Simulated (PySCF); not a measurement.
# 1,3-dichloropropane (C₃H₆Cl₂): electronic excitations at several levels of theory

Aim: compute the electronic excitations of 1,3-dichloropropane (C₃H₆Cl₂) (`ClCCCCl`) at several levels, and see how far they spread and what each costs.

Computed with PySCF 2.14.0, with density-fitted response routines of our own, on a single molecule in the gas phase. Atoms are numbered from 0 throughout.

**What was measured.**

NIST CCCBDB Release 22 (SRD 101), experimental dipoles reports, for the gas: dipole moment 2.08 D.

How close the calculation comes is told below.

## 1. The molecule as given

11 atoms, charge 0, multiplicity 1; geometry from: MMFF94s. The atoms were then displaced at random by about 0.03 Å, so the start is not that level's minimum.

Bonds of the start (Å): Cl0–C1 1.85, C1–C2 1.55, C2–C3 1.44, C3–Cl4 1.83, C1–H5 1.10, C1–H6 1.08, C2–H7 1.14, C2–H8 1.00, C3–H9 1.09, C3–H10 1.17.

## 2. Geometry optimisation at PBE0-D3(BJ)/def2-SVP

What the job is given:

```
{"job": {"xc": "PBE0", "basis": "def2-SVP", "d3": "d3bj", "grid": 1, "shake": 0.03, "kind": "geom"}, "charge": 0, "multiplicity": 1}
Cl     2.103490     0.576950     1.023690
C      0.931420     0.781110    -0.391860
C     -0.033700    -0.421480    -0.530550
C     -0.862540    -0.575520     0.633370
Cl    -2.142160     0.735790     0.672910
H      1.566080     0.885050    -1.284590
H      0.421840     1.725320    -0.286860
H      0.681700    -1.308370    -0.593230
H     -0.532760    -0.324100    -1.390690
H     -0.471970    -0.647930     1.645340
H     -1.563320    -1.512330     0.533390
```

On the command line:

```bash
$ OMP_NUM_THREADS=1 python probes_run.py task.json out
```

One launch serves the whole session: the jobs run in the order shown.

The program printed:

```text
step   0  E = -1037.50017168  max force = 0.118500
step   1  E = -1037.51919070  max force = 0.021543
step   2  E = -1037.52391496  max force = 0.008266
step   3  E = -1037.52447881  max force = 0.003921
step   4  E = -1037.52458294  max force = 0.001260
step   5  E = -1037.52464424  max force = 0.001610
step   6  E = -1037.52467753  max force = 0.001344
step   7  E = -1037.52468296  max force = 0.000549
step   8  E = -1037.52468237  max force = 0.000182
optimisation converged
```

Wall time 36 s (1 thread of Arm Neoverse V2, shared host); peak memory 0.45 GiB.

Relaxation path:

| step | energy from step 0 (eV) | largest force component (eV/Å) |
| --- | --- | --- |
| 0 | 0.0000 | 6.0935 |
| 1 | -0.5175 | 1.1078 |
| 2 | -0.6461 | 0.4251 |
| 3 | -0.6614 | 0.2016 |
| 4 | -0.6643 | 0.0648 |
| 5 | -0.6659 | 0.0828 |
| 6 | -0.6668 | 0.0691 |
| 7 | -0.6670 | 0.0282 |
| 8 | -0.6670 | 0.0094 |

Distances of close pairs at the start and the end, largest changes first:

| bond | before (Å) | after (Å) | change (Å) |
| --- | --- | --- | --- |
| C2–H8 | 0.999 | 1.104 | +0.104 |
| C3–H10 | 1.174 | 1.098 | -0.076 |
| C2–C3 | 1.437 | 1.513 | +0.076 |
| Cl0–C1 | 1.849 | 1.792 | -0.057 |
| C3–Cl4 | 1.833 | 1.792 | -0.041 |
| C2–H7 | 1.141 | 1.103 | -0.038 |
| C1–C2 | 1.548 | 1.513 | -0.035 |
| C1–H6 | 1.078 | 1.099 | +0.021 |

The final coordinates are the input of the step that follows.

| at the end point | value |
| --- | --- |
| point group (found at 0.08 Å tolerance) | C2 |
| rotational constants (GHz, main isotopes) | 6.032, 1.452, 1.350 |
| dipole moment (D) | 2.17 |

## 3. Ultraviolet spectrum: PBE0/aug-cc-pVDZ

What the job is given:

```
{"job": {"kind": "uv", "xc": "PBE0", "basis": "aug-cc-pVDZ"}, "charge": 0, "multiplicity": 1}
Cl     1.704190     1.348988     0.903011
C      0.676925     0.957403    -0.511660
C      0.165491    -0.465844    -0.455405
C     -0.730988    -0.762814     0.726964
Cl    -2.227927     0.221139     0.689163
H      1.289790     1.123657    -1.407044
H     -0.156703     1.672963    -0.509638
H      1.020544    -1.161995    -0.419038
H     -0.380826    -0.670813    -1.392083
H     -0.220477    -0.532618     1.672147
H     -1.041936    -1.815555     0.734507
```

With the program's defaults for keys left out, this is: TDDFT PBE0/aug-cc-pVDZ, vertical, gas phase, core orbitals frozen in the response.

The program printed:

```text
coarse grid: 10232 points
cycle   1  E = -1037.8777291712  dE =  3.619e-01  |g| = 2.566e-01  |ddm| = 6.547e+00
cycle   2  E = -1037.8817351087  dE = -4.006e-03  |g| = 2.495e-01  |ddm| = 1.261e+00
cycle   3  E = -1037.8983903652  dE = -1.666e-02  |g| = 4.005e-02  |ddm| = 5.413e-01
cycle   4  E = -1037.8987239216  dE = -3.336e-04  |g| = 1.842e-02  |ddm| = 1.013e-01
cycle   5  E = -1037.8988092761  dE = -8.535e-05  |g| = 3.744e-03  |ddm| = 4.385e-02
cycle   6  E = -1037.8988128176  dE = -3.541e-06  |g| = 7.490e-04  |ddm| = 8.672e-03
final grid: 89352 points
cycle   7  E = -1037.9197823944  dE = -2.097e-05  |g| = 6.930e-03  |ddm| = 1.297e-01
cycle   8  E = -1037.9197738658  dE =  8.529e-06  |g| = 8.978e-03  |ddm| = 3.522e-02
cycle   9  E = -1037.9197949345  dE = -2.107e-05  |g| = 8.797e-04  |ddm| = 1.790e-02
cycle  10  E = -1037.9197951548  dE = -2.202e-07  |g| = 1.040e-04  |ddm| = 1.916e-03
cycle  11  E = -1037.9197951571  dE = -2.349e-09  |g| = 4.235e-05  |ddm| = 3.198e-04
cycle  12  E = -1037.9197951575  dE = -4.206e-10  |g| = 8.565e-06  |ddm| = 1.055e-04
converged SCF energy = -1037.9197951575

Static polarisability (au): isotropic 65.911, principal 59.656 63.328 74.747

Singlet excitations
state   eV       nm        f      main configurations
  1   7.2511    171.0   0.00042   H->L 0.45, H->L+2 0.21, H-2->L+1 0.16
  2   7.2731    170.5   0.00251   H->L+1 0.49, H-2->L+2 0.19, H->L+5 0.13
  3   7.3631    168.4   0.00398   H-1->L 0.56, H-1->L+2 0.14, H-3->L+1 0.13
  4   7.3754    168.1   0.01271   H->L 0.43, H->L+2 0.28, H-1->L+1 0.09
  5   7.3822    168.0   0.00488   H-1->L+1 0.46, H-3->L+2 0.14, H-1->L+5 0.12
  6   7.4919    165.5   0.02668   H-1->L+2 0.41, H-1->L 0.36, H-3->L+1 0.08
  7   7.5430    164.4   0.01830   H-2->L 0.79, H->L+3 0.08
  8   7.6982    161.1   0.02512   H-3->L 0.82, H-1->L+3 0.09
  9   7.8331    158.3   0.00300   H->L+1 0.47, H-2->L+2 0.33
 10   7.8840    157.3   0.00017   H-2->L+1 0.58, H->L+2 0.27

Triplet excitations (Tamm-Dancoff, eV): 6.6252 6.6313 6.7402 6.7555
```

Run time: 21 s. Hardware: 1 thread of Arm Neoverse V2, shared host; peak memory 0.71 GiB.

Frontier orbitals and where they lie:

| orbital | eV | atoms |
| --- | --- | --- |
| HOMO−3 | -8.80 | Cl0 41 %, Cl4 41 %, C2 5 % |
| HOMO−2 | -8.66 | Cl0 40 %, Cl4 40 %, C1 6 % |
| HOMO−1 | -8.51 | Cl4 39 %, Cl0 39 %, C3 6 % |
| HOMO | -8.44 | Cl4 38 %, Cl0 38 %, C3 8 % |
| LUMO | -0.16 | H8 18 %, H7 18 %, H5 17 % |
| LUMO+1 | 0.13 | C3 12 %, C1 12 %, H5 12 % |
| LUMO+2 | 0.40 | Cl0 21 %, Cl4 21 %, C1 16 % |

With each of the 10 states as a Gaussian band of 0.4 eV half-width at 1/e, the curve within the window shown has maxima at 164 nm (ε 3,600) L/(mol cm). Beyond the last state computed it falls off for lack of states. The curve at chosen wavelengths:

nm, ε (L/mol/cm) and a bar:
```
      151        419 ###
      152        587 ####
      154       1046 ########
      155       1332 ###########
      156       1647 ##############
      158       2319 ###################
      159       2644 ######################
      161       3192 ###########################
      162       3386 #############################
      163       3511 ##############################
      165       3538 ##############################
      166       3443 #############################
      167       3285 ############################
      169       2824 ########################
      170       2547 #####################
      171       2257 ###################
      173       1685 ##############
      174       1421 ############
      175       1179 ##########
      177        777 ######
      178        617 #####
      180        374 ###
      181        285 ##
      182        215 #
      184        118 
      185         86
```

Ground-state properties from the same run:

| property | computed | measured |
| --- | --- | --- |
| dipole moment (D) | 2.33 | 2.08 |
| polarisability (Å³) | 9.77 | – |
| HOMO–LUMO gap (eV) | 8.27 | – |
| −ε(HOMO) (eV) | 8.44 | – |

Measured: gas; NIST CCCBDB Release 22 (SRD 101), experimental dipoles.

## 4. Ultraviolet spectrum: PBE0/def2-TZVPD

Settings changed since step 3:

```diff
@@ -1,2 +1,2 @@
-{"job": {"kind": "uv", "xc": "PBE0", "basis": "aug-cc-pVDZ"}, "charge": 0, "multiplicity": 1}
+{"job": {"kind": "uv", "xc": "PBE0", "basis": "def2-TZVPD"}, "charge": 0, "multiplicity": 1}
 Cl     1.704190     1.348988     0.903011
```

With the program's defaults for keys left out, this is: TDDFT PBE0/def2-TZVPD, vertical, gas phase, core orbitals frozen in the response.

The program printed:

```text
coarse grid: 10232 points
cycle   1  E = -1037.9471327300  dE =  3.251e-01  |g| = 2.742e-01  |ddm| = 3.065e+00
cycle   2  E = -1037.9522410407  dE = -5.108e-03  |g| = 2.615e-01  |ddm| = 9.187e-01
cycle   3  E = -1037.9683877455  dE = -1.615e-02  |g| = 4.509e-02  |ddm| = 3.228e-01
cycle   4  E = -1037.9686781718  dE = -2.904e-04  |g| = 2.430e-02  |ddm| = 6.908e-02
cycle   5  E = -1037.9688204735  dE = -1.423e-04  |g| = 4.049e-03  |ddm| = 4.514e-02
cycle   6  E = -1037.9688241193  dE = -3.646e-06  |g| = 1.583e-03  |ddm| = 8.170e-03
final grid: 89352 points
cycle   7  E = -1037.9632352747  dE = -5.035e-05  |g| = 7.428e-03  |ddm| = 1.925e-01
cycle   8  E = -1037.9632274862  dE =  7.788e-06  |g| = 8.986e-03  |ddm| = 2.578e-02
cycle   9  E = -1037.9632473992  dE = -1.991e-05  |g| = 1.329e-03  |ddm| = 1.467e-02
cycle  10  E = -1037.9632477716  dE = -3.724e-07  |g| = 1.782e-04  |ddm| = 2.021e-03
cycle  11  E = -1037.9632477781  dE = -6.506e-09  |g| = 6.529e-05  |ddm| = 4.144e-04
cycle  12  E = -1037.9632477790  dE = -9.391e-10  |g| = 1.229e-05  |ddm| = 7.510e-05
converged SCF energy = -1037.9632477790

Static polarisability (au): isotropic 66.868, principal 60.753 64.208 75.644

Singlet excitations
state   eV       nm        f      main configurations
  1   7.2038    172.1   0.00342   H->L+2 0.44, H-2->L+1 0.27, H->L 0.18
  2   7.2134    171.9   0.00201   H->L+1 0.56, H-2->L+2 0.26, H-2->L 0.08
  3   7.3204    169.4   0.00010   H-1->L+1 0.62, H-3->L+2 0.21
  4   7.3236    169.3   0.00583   H-1->L+2 0.42, H-3->L+1 0.27, H-1->L 0.20
  5   7.5974    163.2   0.01277   H->L 0.73, H->L+2 0.20
  6   7.6938    161.1   0.03011   H-1->L 0.70, H-1->L+2 0.24
  7   7.7782    159.4   0.02170   H-2->L 0.77, H->L+3 0.10, H-2->L+2 0.09
  8   7.9254    156.4   0.02541   H-3->L 0.77
  9   7.9282    156.4   0.00402   H-2->L+2 0.46, H->L+1 0.40
 10   7.9565    155.8   0.00152   H-2->L+1 0.59, H->L+2 0.26

Triplet excitations (Tamm-Dancoff, eV): 6.4950 6.5024 6.5992 6.6161
```

It took 35 s on 1 thread of Arm Neoverse V2, shared host; peak memory 1 GiB.

In short: HOMO -8.44 eV, LUMO 0.18 eV; lowest singlet 7.20 eV.

## 5. Ultraviolet spectrum: PBE0/6-31+G*

Settings changed since step 4:

```diff
@@ -1,2 +1,2 @@
-{"job": {"kind": "uv", "xc": "PBE0", "basis": "def2-TZVPD"}, "charge": 0, "multiplicity": 1}
+{"job": {"kind": "uv", "xc": "PBE0", "basis": "6-31+G*"}, "charge": 0, "multiplicity": 1}
 Cl     1.704190     1.348988     0.903011
```

Level: TDDFT PBE0/6-31+G*, vertical, gas phase, core orbitals frozen in the response.

The program printed:

```text
coarse grid: 10232 points
cycle   1  E = -1037.8813250271  dE =  3.505e-01  |g| = 2.609e-01  |ddm| = 3.134e+00
cycle   2  E = -1037.8866197532  dE = -5.295e-03  |g| = 2.459e-01  |ddm| = 1.344e+00
cycle   3  E = -1037.9033174782  dE = -1.670e-02  |g| = 3.864e-02  |ddm| = 6.404e-01
cycle   4  E = -1037.9036380646  dE = -3.206e-04  |g| = 1.620e-02  |ddm| = 5.826e-02
cycle   5  E = -1037.9037034797  dE = -6.542e-05  |g| = 3.516e-03  |ddm| = 4.055e-02
cycle   6  E = -1037.9037065155  dE = -3.036e-06  |g| = 7.272e-04  |ddm| = 1.412e-02
final grid: 89352 points
cycle   7  E = -1037.8560713938  dE = -1.763e-05  |g| = 6.875e-03  |ddm| = 3.908e-02
cycle   8  E = -1037.8560642685  dE =  7.125e-06  |g| = 8.708e-03  |ddm| = 1.859e-02
cycle   9  E = -1037.8560841121  dE = -1.984e-05  |g| = 7.370e-04  |ddm| = 1.632e-02
cycle  10  E = -1037.8560842683  dE = -1.562e-07  |g| = 1.021e-04  |ddm| = 3.269e-03
cycle  11  E = -1037.8560842708  dE = -2.494e-09  |g| = 3.013e-05  |ddm| = 1.759e-04
cycle  12  E = -1037.8560842710  dE = -2.126e-10  |g| = 8.358e-06  |ddm| = 1.028e-04
converged SCF energy = -1037.8560842710

Static polarisability (au): isotropic 57.326, principal 50.794 55.375 65.807

Singlet excitations
state   eV       nm        f      main configurations
  1   7.3247    169.3   0.00220   H->L+2 0.41, H-2->L+1 0.28, H->L 0.23
  2   7.3278    169.2   0.00109   H->L+1 0.57, H-2->L+2 0.23, H-2->L 0.10
  3   7.4395    166.7   0.00016   H-1->L+1 0.64, H-3->L+2 0.19
  4   7.4476    166.5   0.00436   H-1->L+2 0.41, H-3->L+1 0.26, H-1->L 0.25
  5   7.6956    161.1   0.01072   H->L 0.67, H->L+2 0.25
  6   7.7868    159.2   0.02405   H-1->L 0.64, H-1->L+2 0.29
  7   7.8756    157.4   0.01717   H-2->L 0.75, H-2->L+2 0.11, H->L+4 0.09
  8   8.0044    154.9   0.00560   H-2->L+2 0.49, H->L+1 0.39
  9   8.0176    154.6   0.00636   H-2->L+1 0.45, H->L+2 0.20, H-3->L 0.20
 10   8.0343    154.3   0.02015   H-3->L 0.61, H-2->L+1 0.17

Triplet excitations (Tamm-Dancoff, eV): 6.6233 6.6294 6.7300 6.7434
```

Run time: 8.3 s. Hardware: 1 thread of Arm Neoverse V2, shared host; peak memory 0.54 GiB.

Key values: HOMO -8.46 eV, LUMO 0.22 eV; lowest singlet 7.32 eV.

## 6. Run by run: electronic excitations

Excitations and ground-state properties, with basis size and wall time:

| run | lowest singlet (eV) | brightest (eV) | f | gap (eV) | α (Å³) | μ (D) | functions | time |
| --- | --- | --- | --- | --- | --- | --- | --- | --- |
| PBE0/aug-cc-pVDZ | 7.25 | 7.49 | 0.027 | 8.27 | 9.77 | 2.33 | 177 | 21 s |
| PBE0/def2-TZVPD | 7.20 | 7.69 | 0.030 | 8.62 | 9.91 | 2.28 | 257 | 35 s |
| PBE0/6-31+G* | 7.32 | 7.79 | 0.024 | 8.68 | 8.49 | 2.45 | 110 | 8.3 s |

Measured dipole: 2.08 D (gas; NIST CCCBDB Release 22 (SRD 101), experimental dipoles).

## 7. Summary of results

```
                                quantity                        value
                             point group                           C2
    rotational constants (main isotopes)         6.03, 1.45, 1.35 GHz
       lowest singlet (PBE0/aug-cc-pVDZ)  7.25 eV (171 nm), f = 0.000
brightest single state of those computed  state 6, 7.49 eV, f = 0.027
                          lowest triplet                      6.63 eV
             range of the lowest singlet              7.20 to 7.32 eV
```

What this shows: Single values in the summary come from the first run of each kind that ended normally (PBE0/aug-cc-pVDZ), which need not be the best level. The start was shaken at random, so part of the energy gained undoes that. Over 8 steps the energy fell by 0.667 eV; of the close pairs, C2–H8 changed most, 0.999 to 1.104 Å. The first singlet state (HOMO→LUMO 0.45, HOMO→LUMO+2 0.21) lies at 7.25 eV and is dark; of the 10 states computed, the strongest absorption comes from state 6 at 7.49 eV. The lowest triplet lies 0.63 eV below the lowest singlet (triplets in Tamm-Dancoff, singlets in full TDDFT). The dipole moment, 2.33 D, compares with 2.08 D measured (one conformer here). The lowest singlet runs from 7.20 eV (PBE0/def2-TZVPD) to 7.32 eV (PBE0/6-31+G*), while the orbital gap spans 8.27 to 8.68 eV. The lowest state need not be the same one in every run. For the measured dipole, PBE0/def2-TZVPD misses least (0.20 D, 35 s) and PBE0/6-31+G* most (0.37 D, 8.3 s). One molecule ranks no method: errors cancel, and vibration and temperature are missing from all runs.
